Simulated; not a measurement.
## Data sheet: PtS$_{2}$ (DFT)

PtS₂:
```yaml
crystal:
  lattice:
    - [3.57662, 0.00000, 0.00000]
    - [-1.78831, 3.09744, 0.00000]
    - [0.00000, 0.00000, 6.48823]
  atoms:
    - { symbol: Pt, position: [0.00000, 0.00000, 0.00000] }
    - { symbol: S, position: [0.33333, 0.66667, 0.18921] }
    - { symbol: S, position: [0.66667, 0.33333, 0.81079] }
```

Space group P-3m1 (No. 164), CdI2 type; conventional cell a = b = 3.5766 Å, c = 6.4882 Å, α = β = 90.00°, γ = 120.00°.

Method: plane-wave PAW PBE. Geometry: relaxed at this level of theory. Other levels are named where they apply.

Cell and energy:

```json
{
 "volume_per_atom": "23.96 Å³",
 "density": "5.99 g/cm³",
 "Formation energy from the elements (no fitted shifts)": "-0.38 eV/atom"
}
```

Electronic structure:

```json
{
 "band_gap": "1.47 eV (indirect)",
 "valence_band_maximum": "on the K–Γ line, 55 % of the way from K",
 "conduction_band_minimum": "off the standard path, at k = (0.000, 0.250, 0.315) in fractions of the reciprocal vectors",
 "smallest_direct_gap_on_the_standard_path": "1.56 eV",
 "electron_effective_mass": "0.25, 0.61, 0.96 mₑ (principal values)",
 "hole_effective_mass": "0.44, 1.5, 4.2 mₑ (principal values)"
}
```

Measured values beside these (the calculation is for a static lattice, so differences also hold thermal and zero-point effects unless the basis says static lattice):

| quantity | measured | PBE | basis and source |
|---|---|---|---|
| gap (eV) | 0.70 | 1.47 (no spin–orbit coupling) | bulk, cited; temperature not stated; as given in Two-dimensional noble-metal chalcogenides and phosphochalcogenides, Angew. Chem. Int. Ed. (2020), anie201914886, PMC7463173 |
| a (Å) | 3.542 | 3.577 | temperature not stated; as given in Torbjörn Björkman, The Journal of Chemical Physics (2014), arXiv:1406.2436 |
| c (Å) | 5.036 | 6.488 (so far off that another phase or state, or a fault of the measured value, is possible) | temperature not stated; as given in Torbjörn Björkman, The Journal of Chemical Physics (2014), arXiv:1406.2436 |
| ΔH_f (eV/atom) | -0.38 | -0.38 | room temperature; 298 K; as given in Yubo Zhang, Daniil A. Kitchaev, Julia Yang et al., npj Computational Materials (2018), doi:10.1038/s41524-018-0065-z |

The PBE relaxation kept the symmetry of its start. No spin polarisation was allowed. The volume lies over 15 % above that of the usual cell of this phase: another minimum, or an error of the functional. A crystal of weakly bound layers computed without a dispersion correction: the cell and the soft elastic constants depend strongly on that. The references are the lowest solids computed at this level, not always the standard phases. Scalar-relativistic: spin–orbit coupling is off unless named, which matters more the heavier the elements.

Potentials: the later of the program's two PAW sets.
